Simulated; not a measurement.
# BCO (doublet): one geometry, many settings at distance C1–B2 = 2.890 Å

Aim: run BCO (doublet) at one geometry under a spread of methods and options, and see what each costs and gives.

Program: an electronic-structure code, Gaussian basis. Level of theory: the settings change from run to run. These are calculated values, not measurements.

19 further runs of the same task are left out: 2 for a known fault of the program, 1 for a mislabelled method, 11 that didn't finish, 5 set aside as unsound or not needed.

**1. The system**

The geometry derives from a PBE0/def2-TZVP stationary point (not a proven minimum). One bond is set to the value named and the two fragments are kept rigid.

3 atoms, charge 0, spin multiplicity 2.

Atoms are counted from 1 here; the program's logs count them from 0.

Bond lengths: B2–O3 1.208 Å.

**2. BCCD/cc-pVDZ**

in.yaml reads:

```yaml
crystal:
  periodic: [false, false, false]
  atoms:
    - {symbol: C, position_ang: [0.000000, 0.000000, 2.329300]}
    - {symbol: B, position_ang: [0.000000, 0.000000, -0.560700]}
    - {symbol: O, position_ang: [0.000000, 0.000000, -1.768600]}
basis:
  gaussian: {orbitals: cc-pVDZ}
magnetization: {spin_polarized: false, initial_magnetization: 1}
hamiltonian: {xc: {name: B3LYP}}
correlation: {method: bccd, electrons: outside_noble_gas}
```

Command:

```
dft run in.yaml --threads 1 --pin off --events-out ev --progress --plain --max-ram 2393MiB
```

Output (excerpt; [...] marks lines left out):

```text
Functional definition: B3LYP
  name "B3LYP"
  cite "Stephens, Devlin, Chabalowski & Frisch, J. Phys. Chem. 98, 11623 (1994) doi:10.1021/j100096a001"
  cite "Becke, Phys. Rev. A 38, 3098 (1988) doi:10.1103/PhysRevA.38.3098"
  cite "Lee, Yang & Parr, Phys. Rev. B 37, 785 (1988) doi:10.1103/PhysRevB.37.785"
  cite "Vosko, Wilk & Nusair, Can. J. Phys. 58, 1200 (1980) doi:10.1139/p80-159"
[...]
393 factors; integrals over basis functions are off by at most 8.1e-4 eV
[...]
mean field -3752.21305087 eV, -137.8912862782 hartree, gradient 8.4e-7 eV, S^2 0.750000; 2 other end points of the search recorded, 0 dependent functions left out
[...]
unrestricted determinant -3733.85502640 eV, -137.2166413224 hartree, S^2 1.7017
3 core orbitals not correlated: weight in the atoms' cores, before any rotation towards them, 1.000 or more for the frozen orbitals, at most 0.000 for the correlated occupied ones
reference -3731.24567228 eV, -137.1207493270 hartree; 7, 6 occupied and 32, 33 virtual orbitals, 393 factors
second order -10.28651574 eV of doubles, -0.50700784 eV of singles
cycle   1  -10.21074044 eV  change   -4.1e-1 eV  update   1.3e-1
[...]
cycle  27  -11.39352899 eV  change   -6.5e-6 eV  update   3.3e-6
WARN: these amplitudes may be one of several solutions (largest doubles amplitude 0.17, level shift 2.90 eV)
Total energy: -3742.63920126 eV, -137.5394537945 hartree
```

It took 3.6 s on 1 thread of Intel Xeon Platinum 8488C, shared host.

From the report: correlation -11.3935 eV; largest double amplitude 0.17. The report flags that the cluster equations may have other roots.

**3. BCCD on UHF/def2-SVP**

Changes to in.yaml since step 2:

```diff
@@ -7,5 +7,5 @@
 basis:
-  gaussian: {orbitals: cc-pVDZ}
-magnetization: {spin_polarized: false, initial_magnetization: 1}
-hamiltonian: {xc: {name: B3LYP}}
+  gaussian: {orbitals: def2-SVP}
+magnetization: {spin_polarized: true, initial_magnetization: 1}
 correlation: {method: bccd, electrons: outside_noble_gas}
+output: {forces: true}
```

The command is unchanged.

Output (excerpt; [...] marks lines left out):

```text
Functional definition: HF
  name "HF"
  cite "Fock, Z. Phys. 61, 126 (1930) doi:10.1007/BF01340294"
  parent pbe
[...]
416 factors; integrals over basis functions are off by at most 1.1e-3 eV
[...]
mean field -3730.38347301 eV, -137.0890640883 hartree, gradient 3.5e-6 eV, S^2 1.703157; 23 other end points of the search recorded, 0 dependent functions left out
determinant -3730.38347301 eV, -137.0890640883 hartree, with singles and doubles -3739.08854422 eV, -137.4089695547 hartree
determinant -3730.20262759 eV, -137.0824181420 hartree, with singles and doubles -3738.81354800 eV, -137.3988636301 hartree
determinant -3729.77559455 eV, -137.0667249669 hartree, with singles and doubles -3738.61277471 eV, -137.3914853477 hartree
determinant -3729.55437916 eV, -137.0585954514 hartree, with singles and doubles -3738.26056511 eV, -137.3785418837 hartree
[...]
3 core orbitals not correlated: weight in the atoms' cores, before any rotation towards them, 1.000 or more for the frozen orbitals, at most 0.000 for the correlated occupied ones
reference -3730.38347301 eV, -137.0890640883 hartree; 7, 6 occupied and 32, 33 virtual orbitals, 416 factors
second order -7.99725755 eV of doubles, -0.00000000 eV of singles
cycle   1  -8.70669745 eV  change    4.5e-2 eV  update   2.9e-2
[...]
cycle  30  -8.70873638 eV  change    9.6e-8 eV  update   8.6e-8
WARN: the results are in doubt because among natural orbitals full CI differs from the method by -0.086 eV
[...]
Total energy: -3739.09220938 eV, -137.4091042471 hartree
Atom 0 at     0.000000     0.000000     2.329300 Å, force    -0.000000    -0.000000    -0.843318 eV/Å
Atom 1 at     0.000000     0.000000    -0.560700 Å, force     0.000000    -0.000000     0.637971 eV/Å
Atom 2 at     0.000000     0.000000    -1.768600 Å, force    -0.000000    -0.000000     0.205348 eV/Å
Dipole moment:     0.000000     0.000000     0.584618 e Å
In doubt: among natural orbitals full CI differs from the method by -0.086 eV
```

It took 16 s on 1 thread of Intel Xeon Platinum 8488C, shared host.

From the report: ⟨S²⟩ of the determinant 1.703 (pure doublet: 0.75); correlation -8.7087 eV; largest double amplitude 0.17. The determinant is far from a pure spin state, so its energy mixes those of several spin states (harmless only where they are near-degenerate, as at dissociation). Mind the lines of doubt at the end of the log.

**4. BCCD(T) on ROHF/cc-pVDZ**

in.yaml reads:

```yaml
crystal:
  periodic: [false, false, false]
  atoms:
    - {symbol: C, position_ang: [0.000000, 0.000000, 2.329300]}
    - {symbol: B, position_ang: [0.000000, 0.000000, -0.560700]}
    - {symbol: O, position_ang: [0.000000, 0.000000, -1.768600]}
basis:
  gaussian: {orbitals: cc-pVDZ}
magnetization: {spin_polarized: false, initial_magnetization: 1}
correlation: {method: bccd_t, electrons: valence}
accuracy: high
scf: {lower_state_search: off}
```

The command is unchanged.

Output (excerpt; [...] marks lines left out):

```text
Functional definition: HF
  name "HF"
  cite "Fock, Z. Phys. 61, 126 (1930) doi:10.1007/BF01340294"
  parent pbe
[...]
798 factors; integrals over basis functions are off by at most 3.0e-9 eV
[...]
mean field -3731.81611749 eV, -137.1417128020 hartree, gradient 2.7e-8 eV, S^2 0.750000; 0 other end points of the search recorded, 0 dependent functions left out
3 core orbitals not correlated: weight in the atoms' cores, before any rotation towards them, 1.000 or more for the frozen orbitals, at most 0.000 for the correlated occupied ones
reference -3731.81611749 eV, -137.1417128020 hartree; 7, 6 occupied and 32, 33 virtual orbitals, 798 factors
second order -9.41347193 eV of doubles, -0.07717023 eV of singles
cycle   1  -9.72294002 eV  change   -5.9e-1 eV  update   1.5e-1
[...]
cycle  47  -10.85973516 eV  change  -2.9e-10 eV  update  9.0e-10
perturbative correction -0.38941084 eV, -0.0143105843 hartree
WARN: these amplitudes may be one of several solutions (largest doubles amplitude 0.17, level shift 1.21 eV)
Total energy: -3743.06526349 eV, -137.5551112925 hartree
Checks for a lower state left out: stability, starts, cluster_reference, orbital_swaps, neighbouring_geometries, increment
```

Run time: 3.8 s. Hardware: 1 thread of Intel Xeon Platinum 8488C, shared host.

From the report: correlation -11.2491 eV; largest double amplitude 0.17. The report flags that the cluster equations may have other roots.

**5. CCSD(T) on UHF/cc-pVDZ**

in.yaml reads:

```yaml
crystal:
  periodic: [false, false, false]
  atoms:
    - {symbol: C, position_ang: [0.000000, 0.000000, 2.329300]}
    - {symbol: B, position_ang: [0.000000, 0.000000, -0.560700]}
    - {symbol: O, position_ang: [0.000000, 0.000000, -1.768600]}
basis:
  gaussian: {orbitals: cc-pVDZ}
magnetization: {spin_polarized: true, initial_magnetization: 1}
correlation: {method: ccsd_t, electrons: all}
```

Same command.

Output (excerpt; [...] marks lines left out):

```text
Functional definition: HF
  name "HF"
  cite "Fock, Z. Phys. 61, 126 (1930) doi:10.1007/BF01340294"
  parent pbe
[...]
393 factors; integrals over basis functions are off by at most 8.1e-4 eV
[...]
mean field -3733.85502641 eV, -137.2166413227 hartree, gradient 1.6e-6 eV, S^2 1.701673; 23 other end points of the search recorded, 0 dependent functions left out
determinant -3733.85502641 eV, -137.2166413227 hartree, with singles and doubles -3742.80133751 eV, -137.5454121915 hartree
determinant -3733.67330629 eV, -137.2099632315 hartree, with singles and doubles -3742.52458468 eV, -137.5352417127 hartree
determinant -3733.27956706 eV, -137.1954935816 hartree, with singles and doubles -3742.32044287 eV, -137.5277396395 hartree
determinant -3733.05915816 eV, -137.1873937041 hartree, with singles and doubles -3741.96849372 eV, -137.5148057467 hartree
[...]
determinant -3730.62796317 eV, -137.0980489359 hartree, with singles and doubles -3738.78874525 eV, -137.3979521458 hartree
determinant -3733.85502641 eV, -137.2166413227 hartree, with singles and doubles -3742.84503004 eV, -137.5470178624 hartree
determinant -3733.67330629 eV, -137.2099632315 hartree, with singles and doubles -3742.53040232 eV, -137.5354555072 hartree
determinant -3733.27956706 eV, -137.1954935816 hartree, with singles and doubles -3742.48849338 eV, -137.5339153819 hartree
determinant -3731.91521951 eV, -137.1453547342 hartree, with singles and doubles -3742.60148172 eV, -137.5380676269 hartree
reference -3733.85502641 eV, -137.2166413227 hartree; 10, 9 occupied and 32, 33 virtual orbitals, 393 factors
second order -8.19931623 eV of doubles, -0.00000000 eV of singles
cycle   1  -8.99000526 eV  change   -1.6e-6 eV  update   6.5e-6
[...]
cycle   4  -8.99002837 eV  change   -7.7e-6 eV  update   3.3e-6
perturbative correction -0.32192423 eV, -0.0118304972 hartree
Total energy: -3743.16697901 eV, -137.5588492688 hartree
```

Wall time 18 s (1 thread of Intel Xeon Platinum 8488C, shared host).

From the report: ⟨S²⟩ of the determinant 1.702 (pure doublet: 0.75); correlation -9.3120 eV; T1 0.031; largest double amplitude 0.15. The determinant is far from a pure spin state, so its energy mixes those of several spin states (harmless only where they are near-degenerate, as at dissociation).

**6. NEVPT2(7,5)/cc-pVDZ**

Changes to in.yaml since step 5:

```diff
@@ -8,3 +8,4 @@
   gaussian: {orbitals: cc-pVDZ}
-magnetization: {spin_polarized: true, initial_magnetization: 1}
-correlation: {method: ccsd_t, electrons: all}
+magnetization: {spin_polarized: false, initial_magnetization: 1}
+correlation: {method: sc_nevpt2, electrons: outside_noble_gas, active_space: {window: {electrons: 7, orbitals: 5}, states: [{multiplicity: 2, weights: [1, 1]}, {multiplicity: 4, weights: [1]}], root: 0}}
+accuracy: high
```

Launched as before.

Output (excerpt; [...] marks lines left out):

```text
Functional definition: HF
  name "HF"
  cite "Fock, Z. Phys. 61, 126 (1930) doi:10.1007/BF01340294"
  parent pbe
[...]
798 factors; integrals over basis functions are off by at most 3.0e-9 eV
[...]
mean field -3731.81611749 eV, -137.1417128020 hartree, gradient 2.7e-8 eV, S^2 0.750000; 12 other end points of the search recorded, 0 dependent functions left out
reference -3731.81611749 eV, -137.1417128020 hartree; 10, 9 occupied and 32, 33 virtual orbitals, 798 factors
state -3733.92045547 eV, -137.2190457965 hartree
state -3731.88959434 eV, -137.1444130265 hartree
state -3733.92045547 eV, -137.2190457965 hartree; corrected -3742.03404309 eV, -137.5172146419 hartree
state -3731.88959434 eV, -137.1444130265 hartree; corrected -3740.05331022 eV, -137.4444240514 hartree
state -3733.22147707 eV, -137.1933588138 hartree
state -3733.22147707 eV, -137.1933588138 hartree; corrected -3741.28308537 eV, -137.4896174546 hartree
state -3731.05518436 eV, -137.1137490250 hartree
state -3731.01970572 eV, -137.1124452093 hartree
state -3731.05518436 eV, -137.1137490250 hartree; corrected -3737.67204248 eV, -137.3569140761 hartree
state -3731.01970572 eV, -137.1124452093 hartree; corrected -3737.64145044 eV, -137.3557898393 hartree
state -3731.05239458 eV, -137.1136465027 hartree
state -3731.05239458 eV, -137.1136465027 hartree; corrected -3737.66933921 eV, -137.3568147325 hartree
state -3733.92045547 eV, -137.2190457965 hartree; corrected -3742.03404309 eV, -137.5172146419 hartree
state -3731.88959434 eV, -137.1444130265 hartree; corrected -3740.05331022 eV, -137.4444240514 hartree
state -3733.22147707 eV, -137.1933588138 hartree; corrected -3741.28308537 eV, -137.4896174546 hartree
WARN: 1 active orbitals are nearly empty or full. The corrections depend on them more than the energy does, and are more stable in an active space without them
Total energy: -3742.03404309 eV, -137.5172146419 hartree
```

Run time: 6 s. Hardware: 1 thread of Intel Xeon Platinum 8488C, shared host.

From the report: 22 determinants; active occupations (of the averaged states) 2.00, 2.00, 1.24, 1.01, 0.76. The report marks this result as in doubt.

**7. All runs side by side**

 † marks a result that the program doubts.

| level | correlated | functions | energy (eV) | time |
| --- | --- | --- | --- | --- |
| BCCD/cc-pVDZ (on B3LYP orbitals) † | outside noble gas | 42 | -3742.6392 | 3.6 s |
| BCCD on UHF/def2-SVP † | outside noble gas | 42 | -3739.0922 | 16 s |
| BCCD(T) on ROHF/cc-pVDZ † | valence | 42 | -3743.0653 | 3.8 s |
| CCSD(T) on UHF/cc-pVDZ | all | 42 | -3743.1670 | 18 s |
| NEVPT2(7,5)/cc-pVDZ (lowest root of an average) † | outside noble gas | 42 | -3742.0340 | 6 s |

**8. Outcome**

| quantity | value |
| --- | --- |
| runs | 5 |
| quickest | BCCD/cc-pVDZ (on B3LYP orbitals) †, 3.6 s |
| slowest | CCSD(T) on UHF/cc-pVDZ, 18 s |

Total energies in different bases, with other cores or another treatment of relativity can't be set against each other. CCSD(T) on UHF/cc-pVDZ took 5 times as long as BCCD/cc-pVDZ (on B3LYP orbitals) †; the jobs differ in more than the method.
